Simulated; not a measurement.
# H₂O+ (doublet): correlated methods under varied settings at angle H2–O1–H3 = 109.8°

What do other methods and options give for H₂O+ (doublet) at this geometry, and how long do they take?

Computed with an electronic-structure code, Gaussian basis. Level: the settings change from run to run.

11 further runs of the same task are left out: 3 for a mislabelled method, 5 that didn't finish, 3 set aside as unsound or not needed.

## (1) What is computed

The geometry derives from a PBE0/def2-TZVP stationary point (not a proven minimum). One angle is set to the value named; bond lengths are kept.

3 atoms, charge 1, spin multiplicity 2.

Atoms are counted from 1 here; the program's logs count them from 0.

Bond lengths: O1–H2 1.004 Å, O1–H3 1.004 Å. Angles: H2–O1–H3 109.8°.

## (2) CASSCF(1,5)/cc-pVDZ

in.yaml reads:

```yaml
crystal:
  periodic: [false, false, false]
  atoms:
    - {symbol: O, position_ang: [0.000000, -0.064607, 0.000000]}
    - {symbol: H, position_ang: [0.000000, 0.512764, -0.821140]}
    - {symbol: H, position_ang: [0.000000, 0.512764, 0.821140]}
basis:
  gaussian: {orbitals: cc-pVDZ}
total_charge: 1
magnetization: {spin_polarized: false, initial_magnetization: 1}
correlation: {active_space: {window: {electrons: 1, orbitals: 5}}}
```

Launch:

```
$ dft run in.yaml --threads 1 --pin off --events-out ev --progress --plain --max-ram 2393MiB
```

Log:

```text
Functional definition: HF
  name "HF"
  cite "Fock, Z. Phys. 61, 126 (1930) doi:10.1007/BF01340294"
  parent pbe
  exchange = exact_x
  correlation = 0
217 factors; integrals over basis functions are off by at most 1.3e-3 eV
mean field evaluation 1: about -2055.9649 eV, gradient 3.3e1 eV
mean field evaluation 2: about -2055.9642 eV, gradient 3.3e1 eV
mean field evaluation 4: about -2057.9646 eV, gradient 1.5e0 eV
mean field evaluation 8: about -2057.9721 eV, gradient 2.1e-4 eV
mean field -2057.97209574 eV, -75.6290795748 hartree, gradient 2.2e-6 eV, S^2 0.750000; 0 other end points of the search recorded, 0 dependent functions left out
reference -2057.97209574 eV, -75.6290795748 hartree; 5, 4 occupied and 19, 20 virtual orbitals, 217 factors
state -2057.97209574 eV, -75.6290795748 hartree
Total energy: -2057.97209574 eV, -75.6290795748 hartree
```

Wall time 0.21 s (1 thread of Arm Neoverse V1, shared host).

From the report: 5 determinants; active occupations 1.00, 0.00, 0.00, 0.00, 0.00. With so small a space the active step adds no correlation: the energy is the mean field's.

## (3) CCSD(T) on ROHF/cc-pVDZ

in.yaml: that of step 2 with these lines changed.

```diff
@@ -10,2 +10,3 @@
 magnetization: {spin_polarized: false, initial_magnetization: 1}
-correlation: {active_space: {window: {electrons: 1, orbitals: 5}}}
+correlation: {method: ccsd_t, electrons: outside_noble_gas}
+scf: {lower_state_search: off}
```

The command is unchanged.

Log, cut to the lines that bear on the results:

```text
Functional definition: HF
  name "HF"
  cite "Fock, Z. Phys. 61, 126 (1930) doi:10.1007/BF01340294"
  parent pbe
[...]
217 factors; integrals over basis functions are off by at most 1.3e-3 eV
[...]
mean field -2057.97209574 eV, -75.6290795748 hartree, gradient 2.2e-6 eV, S^2 0.750000; 0 other end points of the search recorded, 0 dependent functions left out
1 core orbitals not correlated: weight in the atoms' cores, before any rotation towards them, 1.000 or more for the frozen orbitals, at most 0.000 for the correlated occupied ones
reference -2057.97209574 eV, -75.6290795748 hartree; 4, 3 occupied and 19, 20 virtual orbitals, 217 factors
second order -4.21249210 eV of doubles, -0.08333935 eV of singles
cycle   1  -4.62834085 eV  change   -3.3e-1 eV  update   3.2e-2
[...]
cycle   9  -4.75484518 eV  change   -4.4e-7 eV  update   5.9e-6
perturbative correction -0.06123240 eV, -0.0022502492 hartree
Total energy: -2062.78817332 eV, -75.8060671615 hartree
Checks for a lower state left out: stability, starts, cluster_reference, orbital_swaps, neighbouring_geometries, increment
```

Wall time 0.3 s (1 thread of Arm Neoverse V1, shared host).

From the report: correlation -4.8161 eV; T1 0.013; largest double amplitude 0.04.

## (4) BCCD on ROHF/pcseg-2

in.yaml: that of step 3 with these lines changed.

```diff
@@ -7,6 +7,5 @@
 basis:
-  gaussian: {orbitals: cc-pVDZ}
+  gaussian: {orbitals: pcseg-2}
 total_charge: 1
 magnetization: {spin_polarized: false, initial_magnetization: 1}
-correlation: {method: ccsd_t, electrons: outside_noble_gas}
-scf: {lower_state_search: off}
+correlation: {method: bccd, electrons: outside_noble_gas}
```

Launched as before.

Log, cut to the lines that bear on the results:

```text
Functional definition: HF
  name "HF"
  cite "Fock, Z. Phys. 61, 126 (1930) doi:10.1007/BF01340294"
  parent pbe
[...]
335 factors; integrals over basis functions are off by at most 8.9e-4 eV
[...]
mean field -2058.57793211 eV, -75.6513436507 hartree, gradient 7.2e-7 eV, S^2 0.750000; 1 other end points of the search recorded, 0 dependent functions left out
determinant -2058.57793211 eV, -75.6513436507 hartree, with singles and doubles -2064.43965677 eV, -75.8667580587 hartree
determinant -2056.63962755 eV, -75.5801122722 hartree, with singles and doubles -2062.47299869 eV, -75.7944847074 hartree
1 core orbitals not correlated: weight in the atoms' cores, before any rotation towards them, 1.000 or more for the frozen orbitals, at most 0.000 for the correlated occupied ones
reference -2058.57793211 eV, -75.6513436507 hartree; 4, 3 occupied and 53, 54 virtual orbitals, 335 factors
second order -5.30322837 eV of doubles, -0.09669575 eV of singles
cycle   1  -5.81558758 eV  change   -5.0e-1 eV  update   1.2e-2
[...]
cycle   8  -5.82673769 eV  change   -2.8e-6 eV  update   3.8e-6
Total energy: -2064.40466980 eV, -75.8654723115 hartree
```

It took 1.3 s on 1 thread of Arm Neoverse V1, shared host.

From the report: correlation -5.8267 eV; largest double amplitude 0.03.

## (5) CCSDT on ROHF/6-31G

in.yaml: that of step 4 with these lines changed.

```diff
@@ -7,5 +7,7 @@
 basis:
-  gaussian: {orbitals: pcseg-2}
+  gaussian: {orbitals: 6-31G}
 total_charge: 1
 magnetization: {spin_polarized: false, initial_magnetization: 1}
-correlation: {method: bccd, electrons: outside_noble_gas}
+correlation: {method: ccsdt, electrons: outside_noble_gas}
+scf: {lower_state_search: off}
+output: {forces: true}
```

The command is unchanged.

Log, cut to the lines that bear on the results:

```text
Functional definition: HF
  name "HF"
  cite "Fock, Z. Phys. 61, 126 (1930) doi:10.1007/BF01340294"
  parent pbe
[...]
220 factors; integrals over basis functions are off by at most 2.9e-8 eV
[...]
mean field -2056.73434084 eV, -75.5835929212 hartree, gradient 1.3e-6 eV, S^2 0.750000; 0 other end points of the search recorded, 0 dependent functions left out
1 core orbitals not correlated: weight in the atoms' cores, before any rotation towards them, 1.000 or more for the frozen orbitals, at most 0.000 for the correlated occupied ones
reference -2056.73434084 eV, -75.5835929212 hartree; 4, 3 occupied and 8, 9 virtual orbitals, 220 factors
second order -2.53620577 eV of doubles, -0.02855533 eV of singles
cycle   1  -2.77742218 eV  change   -2.1e-1 eV  update   3.7e-2
[...]
cycle  13  -2.93342001 eV  change    7.0e-7 eV  update   3.5e-7
[...]
Total energy: -2059.66776085 eV, -75.6913941183 hartree
Atom 0 at     0.000000    -0.064607     0.000000 Å, force     0.000000     0.167184    -0.000000 eV/Å
Atom 1 at     0.000000     0.512764    -0.821140 Å, force     0.000000    -0.083592    -0.775234 eV/Å
Atom 2 at     0.000000     0.512764     0.821140 Å, force     0.000000    -0.083592     0.775234 eV/Å
Dipole moment:     0.000000     0.556236     0.000000 e Å
Checks for a lower state left out: starts, cluster_reference, orbital_swaps, neighbouring_geometries, increment
```

Run time: 0.81 s. Hardware: 1 thread of Arm Neoverse V1, shared host.

From the report: correlation -2.9334 eV; T1 0.013; largest double amplitude 0.04.

## (6) BCCD on UHF/def2-TZVP

in.yaml reads:

```yaml
crystal:
  periodic: [false, false, false]
  atoms:
    - {symbol: O, position_ang: [0.000000, -0.064607, 0.000000]}
    - {symbol: H, position_ang: [0.000000, 0.512764, -0.821140]}
    - {symbol: H, position_ang: [0.000000, 0.512764, 0.821140]}
basis:
  gaussian: {orbitals: def2-TZVP}
total_charge: 1
magnetization: {spin_polarized: true, initial_magnetization: 1}
correlation: {method: bccd, electrons: all}
accuracy: high
```

Launched as before.

Log, cut to the lines that bear on the results:

```text
Functional definition: HF
  name "HF"
  cite "Fock, Z. Phys. 61, 126 (1930) doi:10.1007/BF01340294"
  parent pbe
[...]
664 factors; integrals over basis functions are off by at most 3.8e-9 eV
[...]
mean field -2058.77613557 eV, -75.6586274936 hartree, gradient 2.5e-8 eV, S^2 0.757908; 1 other end points of the search recorded, 0 dependent functions left out
determinant -2058.77613557 eV, -75.6586274936 hartree, with singles and doubles -2064.96503914 eV, -75.8860655049 hartree
determinant -2056.79423546 eV, -75.5857940080 hartree, with singles and doubles -2062.99832434 eV, -75.8137900689 hartree
reference -2058.77613557 eV, -75.6586274936 hartree; 5, 4 occupied and 38, 39 virtual orbitals, 664 factors
second order -5.73850720 eV of doubles, -0.00000000 eV of singles
cycle   1  -6.17718734 eV  change   -9.3e-1 eV  update   1.1e-2
[...]
cycle  18  -6.19070547 eV  change   6.0e-12 eV  update   1.0e-9
Total energy: -2064.96684104 eV, -75.8861317235 hartree
```

Wall time 2 s (1 thread of Arm Neoverse V1, shared host).

From the report: ⟨S²⟩ of the determinant 0.758 (pure doublet: 0.75); correlation -6.1907 eV; largest double amplitude 0.03.

## (7) All runs side by side

Where basis and cores are those of an earlier FCI/cc-pVDZ run (-2062.8012 eV), and the state is the same kind, the miss against it is given.

| level | correlated | functions | energy (eV) | from FCI (meV) | time |
| --- | --- | --- | --- | --- | --- |
| CASSCF(1,5)/cc-pVDZ |  | 24 | -2057.9721 | 4829.1 | 0.21 s |
| CCSD(T) on ROHF/cc-pVDZ | outside noble gas | 24 | -2062.7882 | 13.1 | 0.3 s |
| BCCD on ROHF/pcseg-2 | outside noble gas | 58 | -2064.4047 |  | 1.3 s |
| CCSDT on ROHF/6-31G | outside noble gas | 13 | -2059.6678 |  | 0.81 s |
| BCCD on UHF/def2-TZVP | all | 43 | -2064.9668 |  | 2 s |

## (8) What came out

```
quantity                        value
    runs                            5
quickest  CASSCF(1,5)/cc-pVDZ, 0.21 s
 slowest   BCCD on UHF/def2-TZVP, 2 s
```

**Reading.** Total energies in different bases, with other cores or another treatment of relativity can't be set against each other. BCCD on UHF/def2-TZVP took 10 times as long as CASSCF(1,5)/cc-pVDZ; the jobs differ in more than the method. Hartree-Fock, CASSCF and CASCI lack dynamic correlation by design.
